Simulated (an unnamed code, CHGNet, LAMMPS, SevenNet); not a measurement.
How well does each level of theory give the elastic constant C13 of corundum (α-Al2O3)?

Reference value: 116 GPa (measured, temperature not stated, no zero-point or thermal correction, our sources range from 112 to 116; as tabulated in Oses et al. (2018), arXiv:1811.08464).

```json
[
 {"level (code)": "ionic model lewis1985b (shell model, LAMMPS)", "value (GPa)": "192", "cell (Å³/atom)": "7.99", "difference (%)": "+66"},
 {"level (code)": "ionic model lewis1985c (shell model, LAMMPS)", "value (GPa)": "201", "cell (Å³/atom)": "8.50", "difference (%)": "+73"},
 {"level (code)": "CHGNet 0.3.0", "value (GPa)": "121", "cell (Å³/atom)": "8.77", "difference (%)": "+4.3"},
 {"level (code)": "SevenNet-0", "value (GPa)": "119", "cell (Å³/atom)": "8.76", "difference (%)": "+2.6"},
 {"level (code)": "LDA (unnamed code)", "value (GPa)": "127", "cell (Å³/atom)": "8.32", "difference (%)": "+9.5"},
 {"level (code)": "PBE (unnamed code)", "value (GPa)": "106", "cell (Å³/atom)": "8.76", "difference (%)": "-8.6"},
 {"level (code)": "PBEsol (unnamed code)", "value (GPa)": "125", "cell (Å³/atom)": "8.48", "difference (%)": "+7.8"},
 {"level (code)": "r²SCAN (unnamed code)", "value (GPa)": "120", "cell (Å³/atom)": "8.48", "difference (%)": "+3.4"},
 {"level (code)": "HSE06 (unnamed code)", "value (GPa)": "122", "cell (Å³/atom)": "8.46", "difference (%)": "+5.2"}
]
```

The reference's temperature isn't stated, so close values are not ranked against it. Off by more than 25 %, or 35 % on the side where a correction would as a rule narrow the miss (bounds picked here): ionic model lewis1985c (+73 %), ionic model lewis1985b (+66 %).

The reference isn't brought to a static lattice, while the calculations are for one, so the differences are not the levels' errors alone.  Values are at the level's own equilibrium cell; PBEsol at the measured cell; r²SCAN at the measured cell. Cutoffs differ between the levels. The unnamed code's density-functional and Hartree–Fock values are scalar-relativistic unless marked +SOC, with PAW data made under PBE.

Empirical potentials (ionic model lewis1985b, ionic model lewis1985c) are fitted to chosen data: where that held the value shown, agreement is built in, and what lay outside the fit can be far off. Machine-learned potentials (CHGNet 0.3.0, SevenNet-0) are trained on DFT data: a solid inside that data is no test of them.

Differences are worked out from the printed values.

The unnamed code is a program for electronic structure.
